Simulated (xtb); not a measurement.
xtb input (GFN2-xTB):

```bash
xtb mol.xyz --gfn 2 --ohess tight --chrg -1 --uhf 0
```
mol.xyz:
```
8

C      0.01436596     1.06947165     0.14505263
C      0.73558603    -0.27814725     0.09941362
C     -0.73099903    -0.24711325     0.10122812
H      0.03253263     1.65987783    -0.81614971
H      1.25770140    -0.58117684    -0.83147653
H      1.25205257    -0.52642022     1.01966277
H     -1.28373725    -0.52374046     0.98604628
H     -1.28076394    -0.54864213    -0.78174750
```

Output:

```
           -------------------------------------------------
          |                Calculation Setup                |
           -------------------------------------------------

           -------------------------------------------------
          |                 G F N 2 - x T B                 |
           -------------------------------------------------

        Reference                      10.1021/acs.jctc.8b01176
      * Hamiltonian:
        H0-scaling (s, p, d)           1.850000    2.230000    2.230000
        zeta-weighting                 0.500000
      * Dispersion:
        s8                             2.700000
        a1                             0.520000
        a2                             5.000000
        s9                             5.000000
      * Repulsion:
        kExp                           1.500000    1.000000
        rExp                           1.000000
      * Coulomb:
        alpha                          2.000000
        third order                    shell-resolved
        anisotropic                    true
        a3                             3.000000
        a5                             4.000000
        cn-shift                       1.200000
        cn-exp                         4.000000
        max-rad                        5.000000

          ...................................................
          :                      SETUP                      :
          :.................................................:
          :  # basis functions                  17          :
          :  # atomic orbitals                  17          :
          :  # shells                           11          :
          :  # electrons                        18          :
          :  max. iterations                   250          :
          :  Hamiltonian                  GFN2-xTB          :
          :  restarted?                      false          :
          :  GBSA solvation                  false          :
          :  PC potential                    false          :
          :  electronic temp.          300.0000000     K    :
          :  accuracy                    1.0000000          :
          :  -> integral cutoff          0.2500000E+02      :
          :  -> integral neglect         0.1000000E-07      :
          :  -> SCF convergence          0.1000000E-05 Eh   :
          :  -> wf. convergence          0.1000000E-03 e    :
          :  Broyden damping             0.4000000          :
          :  net charge                         -1          :
          :  unpaired electrons                  0          :
          ...................................................

 iter      E             dE          RMSdq      gap      omega  full diag
   1     -9.0635899 -0.906359E+01  0.409E+00    8.03       0.0  T
   2     -9.1352822 -0.716923E-01  0.291E+00    6.76       1.0  T
   3     -9.1422531 -0.697088E-02  0.160E+00    7.11       1.0  T
   4     -9.1424659 -0.212833E-03  0.319E-01    7.15       1.0  T
   5     -9.1425344 -0.684528E-04  0.790E-02    7.18       1.0  T
   6     -9.1425352 -0.869683E-06  0.327E-02    7.19       1.1  T
[...]
           -------------------------------------------------

      molecular mass/u    :       41.0719115
   center of mass at/Å    :        0.0023873       0.1980147       0.1018383
  moments of inertia/u·Å² :        0.2256935E+02   0.2415517E+02   0.3819413E+02
rotational constants/cm⁻¹ :        0.7469257E+00   0.6978892E+00   0.4413671E+00

 * 5 selected distances

     #   Z          #   Z                                           value/Å
     2   6 C        3   6 C                                       1.5041238 (max)
     2   6 C        5   1 H                                       1.1064853
     2   6 C        6   1 H                                       1.0976775
     3   6 C        7   1 H                                       1.0973413 (min)
     3   6 C        8   1 H                                       1.1065352

 * 2 distinct bonds (by element types)

   Z      Z             #   av. dist./Å        max./Å        min./Å
   1 H    6 C           4     1.1020098     1.1065352     1.0973413
   6 C    6 C           1     1.5041238     1.5041238     1.5041238
Molecule has the following symmetry elements: (sigma)
It seems to be the Cs point group

           -------------------------------------------------
          |               Frequency Printout                |
           -------------------------------------------------
 projected vibrational frequencies (cm⁻¹)
eigval :       -0.00    -0.00     0.00     0.00     0.00     0.00
eigval :      769.73   799.06   853.36   892.57   969.68  1034.39
eigval :     1036.32  1143.80  1209.63  1214.70  1254.43  1488.04
eigval :     1503.55  2403.09  2678.07  2724.35  2833.64  2858.14
 reduced masses (amu)
   1:  8.06   2:  9.98   3:  8.49   4:  9.96   5: 10.43   6:  9.03   7:  1.63   8:  1.90
   9: 10.27  10:  2.50  11:  7.56  12:  4.80  13:  4.86  14:  2.34  15:  5.00  16:  4.00
  17:  9.03  18:  1.85  19:  2.93  20:  1.81  21:  1.82  22:  1.87  23:  1.52  24:  1.59
 IR intensities (km·mol⁻¹)
   1:  1.34   2: 31.19   3:  5.05   4: 12.12   5: 23.25   6: 21.44   7:  0.41   8: 13.62
   9:  8.29  10: 13.47  11:  1.48  12: 31.52  13:  0.97  14:  3.98  15:  1.25  16: 17.74
  17:  2.63  18: 84.72  19: 58.76  20:712.85  21:142.79  22:700.46  23:279.29  24:263.58
 Raman intensities (Ä⁴*amu⁻¹)
   1:  0.00   2:  0.00   3:  0.00   4:  0.00   5:  0.00   6:  0.00   7:  0.00   8:  0.00
   9:  0.00  10:  0.00  11:  0.00  12:  0.00  13:  0.00  14:  0.00  15:  0.00  16:  0.00
  17:  0.00  18:  0.00  19:  0.00  20:  0.00  21:  0.00  22:  0.00  23:  0.00  24:  0.00
 output can be read by thermo (or use thermo option).
 writing <g98.out> molden fake output.
 recommended (thermochemical) frequency scaling factor: 1.0
           -------------------------------------------------
          |             Thermodynamic Functions             |
           -------------------------------------------------

cs  symmetry found (for desy threshold:  0.10E+00) used in thermo

          ...................................................
          :                      SETUP                      :
          :.................................................:
          :  # frequencies                          18      :
          :  # imaginary freq.                       0      :
          :  linear?                             false      :
          :  only rotor calc.                    false      :
          :  symmetry                               cs      :
          :  rotational number                       1      :
          :  scaling factor                  1.0000000      :
          :  rotor cutoff                   50.0000000 cm⁻¹ :
          :  imag. cutoff                  -20.0000000 cm⁻¹ :
          :.................................................:

    mode    ω/cm⁻¹     T·S(HO)/kcal·mol⁻¹    T·S(FR)/kcal·mol⁻¹   T·S(vib)
   ------------------------------------------------------------------------
   ------------------------------------------------------------------------

   temp. (K)  partition function   enthalpy   heat capacity  entropy
                                   cal/mol     cal/K/mol   cal/K/mol   J/K/mol
 298.15  VIB   1.12                  293.886      4.491      1.209
         ROT  0.110E+05              888.752      2.981     21.478
         INT  0.123E+05             1182.639      7.472     22.687
         TR   0.255E+27             1481.254      4.968     37.049
         TOT                        2663.8925    12.4397    59.7360   249.9352

       T/K    H(0)-H(T)+PV         H(T)/Eh          T*S/Eh         G(T)/Eh
   ------------------------------------------------------------------------
    298.15    0.424518E-02    0.672742E-01    0.283825E-01    0.388917E-01
   ------------------------------------------------------------------------

         :::::::::::::::::::::::::::::::::::::::::::::::::::::
         ::                  THERMODYNAMIC                  ::
         :::::::::::::::::::::::::::::::::::::::::::::::::::::
         :: total free energy          -8.981127968271 Eh   ::
         ::.................................................::
         :: total energy               -9.020019683566 Eh   ::
         :: zero point energy           0.063029012623 Eh   ::
         :: G(RRHO) w/o ZPVE           -0.024137297328 Eh   ::
Note: The following floating-point exceptions are signalling: IEEE_DENORMAL
normal termination of xtb
         :: G(RRHO) contrib.            0.038891715295 Eh   ::
         :::::::::::::::::::::::::::::::::::::::::::::::::::::

optimized geometry written to: xtbopt.xyz

           -------------------------------------------------
          | TOTAL ENERGY               -9.020019683566 Eh   |
          | TOTAL ENTHALPY             -8.952745487954 Eh   |
          | TOTAL FREE ENERGY          -8.981127968271 Eh   |
          | GRADIENT NORM               0.000297012101 Eh/α |
          | HOMO-LUMO GAP               7.318588636906 eV   |
           -------------------------------------------------

------------------------------------------------------------------------
------------------------------------------------------------------------
 total:
 SCF:
 ANC optimizer:
 analytical hessian:
```

It need not be the lowest isomer of its formula. Whether it binds its extra electron was not tested at this geometry.
